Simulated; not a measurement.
**CHAlP (quartet): from a generated start to a stationary point**

Where does this start of CHAlP (quartet) end when it is relaxed?

Method: UKS PBE0/def2-TZVP; program: unnamed code, Gaussian basis.

## Step 1: The system as given

4 atoms, charge 0, spin multiplicity 4.

Atoms are counted from 1 here; the program's logs count them from 0.

Bond lengths: C1–Al2 1.867 Å, Al2–P3 2.235 Å, P3–H4 1.420 Å. Angles: C1–Al2–P3 179.3°, Al2–P3–H4 87.8°.

The start was built by rule and, where that kept it together, relaxed with GFN2-xTB. Sticks and bond lists go by distance. 

## Step 2: The run

Contents of in.yaml:

```yaml
crystal:
  periodic: [false, false, false]
  atoms:
    - {symbol: C, position_ang: [-2.462970, -0.688615, -0.001749]}
    - {symbol: Al, position_ang: [-0.663740, -0.191717, -0.000495]}
    - {symbol: P, position_ang: [1.497985, 0.377538, 0.000903]}
    - {symbol: H, position_ang: [1.083898, 1.736012, 0.006342]}
basis:
  gaussian: {orbitals: def2-TZVP}
magnetization: {spin_polarized: true, initial_magnetization: 3}
hamiltonian: {xc: pbe0}
relax: {f_tol: 0.004, max_steps: 80}
```

Started as:

```console
$ dft run in.yaml --threads 1 --pin off --events-out ev --progress --plain --max-ram 2176MiB
```

The program printed:

```text
Functional definition: PBE0
  name "PBE0"
  cite "Adamo & Barone, J. Chem. Phys. 110, 6158 (1999) doi:10.1063/1.478522"
  cite "Perdew, Burke & Ernzerhof, Phys. Rev. Lett. 77, 3865 (1996) doi:10.1103/PhysRevLett.77.3865"
  parent pbe
  parameter a = 0.25
  parameter kappa = 0.804
  parameter beta = 0.06672455060314922
  exchange = (1 - a)*pbe_x(kappa = kappa, mu = beta*pi^2/3) + a*exact_x
  correlation = pbe_c(beta = beta)
785 factors; their error is unknown
mean field evaluation 1: about -16920.5872 eV, gradient 2.6e1 eV
mean field evaluation 2: about -16885.4828 eV, gradient 6.0e1 eV
mean field evaluation 4: about -16925.0055 eV, gradient 4.2e0 eV
mean field evaluation 8: about -16925.1215 eV, gradient 9.9e-2 eV
mean field evaluation 16: about -16925.1218 eV, gradient 2.0e-3 eV
mean field evaluation 32: about -16925.5709 eV, gradient 6.4e-2 eV
mean field evaluation 64: about -16925.5439 eV, gradient 1.3e0 eV
mean field -16925.57199052 eV, -622.0032980869 hartree, gradient 1.4e-6 eV, S^2 3.784828; 7 other end points of the search recorded, 0 dependent functions left out
the calculation of the forces begins
reference -16925.57201744 eV, -622.0032990762 hartree; 19, 16 occupied and 92, 95 virtual orbitals, 785 factors
relax step   1: F+E_penalty+E_count = -16925.57199052 eV  Δ(F+E_penalty+E_count) = +0.000e0 eV  max|allowed force component| = 1.348e0 eV/Å  Δτ_max = 0.0000 Å  (199 SCF iters, accepted)
these checks for a lower state are left out or cut short: starts, cluster_reference, orbital_swaps, neighbouring_geometries, increment
785 factors; their error is unknown
mean field -16925.63222131 eV, -622.0055115276 hartree, gradient 1.9e-5 eV, S^2 3.775396; 0 other end points of the search recorded, 0 dependent functions left out
the calculation of the forces begins
reference -16925.63224816 eV, -622.0055125142 hartree; 19, 16 occupied and 92, 95 virtual orbitals, 785 factors
relax step   2: F+E_penalty+E_count = -16925.63222131 eV  Δ(F+E_penalty+E_count) = -6.023e-2 eV  max|allowed force component| = 5.817e-1 eV/Å  Δτ_max = 0.1137 Å  (44 SCF iters, accepted)
these checks for a lower state are left out or cut short: starts, cluster_reference, orbital_swaps, neighbouring_geometries, increment
785 factors; their error is unknown
mean field -16925.63877725 eV, -622.0057524539 hartree, gradient 1.1e-5 eV, S^2 3.771837; 0 other end points of the search recorded, 0 dependent functions left out
the calculation of the forces begins
reference -16925.63880410 eV, -622.0057534408 hartree; 19, 16 occupied and 92, 95 virtual orbitals, 785 factors
relax step   3: F+E_penalty+E_count = -16925.63877725 eV  Δ(F+E_penalty+E_count) = -6.556e-3 eV  max|allowed force component| = 1.235e-1 eV/Å  Δτ_max = 0.0238 Å  (44 SCF iters, accepted)
these checks for a lower state are left out or cut short: starts, cluster_reference, orbital_swaps, neighbouring_geometries, increment
785 factors; their error is unknown
mean field -16925.63976677 eV, -622.0057888182 hartree, gradient 1.4e-5 eV, S^2 3.771921; 0 other end points of the search recorded, 0 dependent functions left out
the calculation of the forces begins
reference -16925.63979362 eV, -622.0057898049 hartree; 19, 16 occupied and 92, 95 virtual orbitals, 785 factors
relax step   4: F+E_penalty+E_count = -16925.63976677 eV  Δ(F+E_penalty+E_count) = -9.895e-4 eV  max|allowed force component| = 2.654e-2 eV/Å  Δτ_max = 0.0138 Å  (41 SCF iters, accepted)
these checks for a lower state are left out or cut short: starts, cluster_reference, orbital_swaps, neighbouring_geometries, increment
785 factors; their error is unknown
mean field evaluation 96: about -16925.6402 eV, gradient 1.5e-5 eV
mean field -16925.64023215 eV, -622.0058059206 hartree, gradient 1.5e-5 eV, S^2 3.771838; 0 other end points of the search recorded, 0 dependent functions left out
the calculation of the forces begins
reference -16925.64025899 eV, -622.0058069067 hartree; 19, 16 occupied and 92, 95 virtual orbitals, 785 factors
relax step   5: F+E_penalty+E_count = -16925.64023215 eV  Δ(F+E_penalty+E_count) = -4.654e-4 eV  max|allowed force component| = 1.926e-2 eV/Å  Δτ_max = 0.0158 Å  (41 SCF iters, accepted)
these checks for a lower state are left out or cut short: starts, cluster_reference, orbital_swaps, neighbouring_geometries, increment
785 factors; their error is unknown
mean field -16925.64049179 eV, -622.0058154622 hartree, gradient 2.1e-5 eV, S^2 3.771700; 0 other end points of the search recorded, 0 dependent functions left out
the calculation of the forces begins
reference -16925.64051859 eV, -622.0058164472 hartree; 19, 16 occupied and 92, 95 virtual orbitals, 785 factors
relax step   6: F+E_penalty+E_count = -16925.64049179 eV  Δ(F+E_penalty+E_count) = -2.596e-4 eV  max|allowed force component| = 1.227e-2 eV/Å  Δτ_max = 0.0182 Å  (40 SCF iters, accepted)
these checks for a lower state are left out or cut short: starts, cluster_reference, orbital_swaps, neighbouring_geometries, increment
785 factors; their error is unknown
mean field -16925.64050178 eV, -622.0058158292 hartree, gradient 1.4e-5 eV, S^2 3.771686; 0 other end points of the search recorded, 0 dependent functions left out
the calculation of the forces begins
reference -16925.64052858 eV, -622.0058168140 hartree; 19, 16 occupied and 92, 95 virtual orbitals, 785 factors
relax step   7: F+E_penalty+E_count = -16925.64050178 eV  Δ(F+E_penalty+E_count) = -9.987e-6 eV  max|allowed force component| = 2.083e-3 eV/Å  Δτ_max = 0.0017 Å  (34 SCF iters, accepted)
785 factors; their error is unknown
mean field evaluation 128: about -16925.6405 eV, gradient 1.8e-2 eV
mean field -16925.64050178 eV, -622.0058158292 hartree, gradient 1.4e-5 eV, S^2 3.771686; 4 other end points of the search recorded, 0 dependent functions left out
the calculation of the forces begins
reference -16925.64052858 eV, -622.0058168140 hartree; 19, 16 occupied and 92, 95 virtual orbitals, 785 factors
Total energy: -16925.64052858 eV, -622.0058168140 hartree
Atom 0 at    -2.414814    -0.614744    -0.001480 Å, force    -0.000391    -0.000317    -0.000001 eV/Å
Atom 1 at    -0.571520    -0.166628    -0.000432 Å, force    -0.000080     0.000951     0.000004 eV/Å
Atom 2 at     1.516284     0.350124     0.000789 Å, force     0.002003    -0.002083    -0.000009 eV/Å
Atom 3 at     0.925222     1.664466     0.006124 Å, force    -0.001533     0.001450     0.000006 eV/Å
Dipole moment:    -0.339254    -0.034949    -0.000008 e Å
```

It took 61 s on 1 thread of Arm Neoverse V2, shared host; peak memory 0.28 GiB.

Step by step:

| step | energy from step 1 (eV) | largest force component (eV/Å) |
| --- | --- | --- |
| 1 | 0.0000 | 1.3481 |
| 2 | -0.0602 | 0.5817 |
| 3 | -0.0668 | 0.1235 |
| 4 | -0.0678 | 0.0265 |
| 5 | -0.0682 | 0.0193 |
| 6 | -0.0685 | 0.0123 |
| 7 | -0.0685 | 0.0021 |

Bonds that changed most:

| bond | before (Å) | after (Å) | change (Å) |
| --- | --- | --- | --- |
| Al2–P3 | 2.235 | 2.151 | -0.085 |
| C1–Al2 | 1.867 | 1.897 | +0.030 |
| P3–H4 | 1.420 | 1.441 | +0.021 |

Mulliken charges at the end point, from the report:

| atom | value (e) |
| --- | --- |
| C1 | -0.15 |
| Al2 | 0.32 |
| P3 | -0.25 |
| H4 | 0.09 |

At the end: Bond lengths: C1–Al2 1.897 Å, Al2–P3 2.151 Å, P3–H4 1.441 Å. Angles: C1–Al2–P3 179.8°, Al2–P3–H4 79.7°.

## Step 3: Results

| quantity | value |
| --- | --- |
| steps | 7 |
| energy gained | 0.069 eV |
| shift from the start (rms) | 0.110 Å |
| total energy | -16925.6405 eV |
| dipole moment | 1.64 D |
| ⟨S²⟩ | 3.772 |

In words: The bonds of the start are those of the end. Al2–P3 went from 2.235 to 2.151 Å. No vibrations were run, so this is a stationary point, not a proven minimum, and this spin need not be the ground state's.
